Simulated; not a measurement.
Computed properties of Fe

Fe:
```cif
data_Fe
_chemical_formula_sum 'Fe1'
_space_group_name_H-M_alt 'P 1'
_space_group_IT_number 1
_cell_length_a 2.41254
_cell_length_b 2.41254
_cell_length_c 2.41254
_cell_angle_alpha 109.471
_cell_angle_beta 109.471
_cell_angle_gamma 109.471
loop_
_space_group_symop_operation_xyz
  'x, y, z'
loop_
_atom_site_label
_atom_site_type_symbol
_atom_site_fract_x
_atom_site_fract_y
_atom_site_fract_z
_atom_site_occupancy
Fe1 Fe 0.00000 0.00000 0.00000 1
```
The run is spin-polarised; directions of the spins, atom by atom: ↑.

Space group Im-3m (No. 229), bcc (W type); conventional cell a = 2.786 Å, b = 2.786 Å, c = 2.786 Å, α = 90.00°, β = 90.00°, γ = 90.00°.

Method: DFT-PBEsol with PAW potentials. Structure relaxed to zero pressure with the same functional. Other levels are named where they apply.

### Cell and energy

Volume per atom: 10.81 Å³
Density: 8.58 g/cm³

### Electronic structure

- Electronic character = metallic (no gap)
- Density of states at the Fermi level = 0.94 states/eV per atom (mean over ±0.08 eV)

### Magnetism

- Magnetic order = ferromagnetic
- Net moment = 2.08 μB per atom

### Mechanics

* **Bulk modulus (Birch–Murnaghan fit)**: 224 GPa
* **Pressure derivative B′**: 5.3
* **Elastic constants (relaxed ions, GPa)**: C11 = 325, C12 = 176, C44 = 137
* **Mechanical stability**: stable (all eigenvalues of C positive)
* **Hill bulk and shear moduli**: 226 and 107 GPa
* **Young's modulus**: 278 GPa
* **Poisson's ratio**: 0.30
* **Debye temperature from the elastic constants**: 531 K

Measured values beside these (the calculation is for a static lattice, so differences also hold thermal and zero-point effects unless the basis says static lattice):

```tsv
quantity	measured	PBEsol	basis and source
a (Å)	2.853	2.786	static lattice; 0 K; static lattice: zero-point anharmonic expansion removed; as given in Daniel Mejia-Rodriguez, S. B. Trickey, Physical review. B. (2018), arXiv:1807.09216
B₀ (GPa)	174	224	static lattice; 0 K; corrected for temperature and zero-point phonon effects; as given in H. Levämäki, M. P. J. Punkkinen, K. Kokko et al., Physical Review B (2014), arXiv:1402.3671
C11 (GPa)	243	325	0 K or low temperature; 4 K; as given in Xianwei Sha, R. E. Cohen, Physical Review B (2006), arXiv:cond-mat/0612308
C12 (GPa)	138	176	0 K or low temperature; 4 K; as given in Xianwei Sha, R. E. Cohen, Physical Review B (2006), arXiv:cond-mat/0612308
C44 (GPa)	122	137	0 K or low temperature; 4 K; as given in Xianwei Sha, R. E. Cohen, Physical Review B (2006), arXiv:cond-mat/0612308
```

Symmetry was held in the PBEsol relaxation. Spin order of the final state: ferromagnetic, chosen from 3 collinear starts compared on coarse meshes (ties went to the first, and starts can fall back to one state), not a proven ground state. Textbook magnetic order: ferromagnetic. As this level gives no gap, shear constants depend on the k-mesh and smearing (Fermi–Dirac, 0.1 eV here). On the denser mesh and wider smearing of the elastic run this cell carries a stress of 0.4 GPa.

Potentials: the later of the program's two PAW sets.
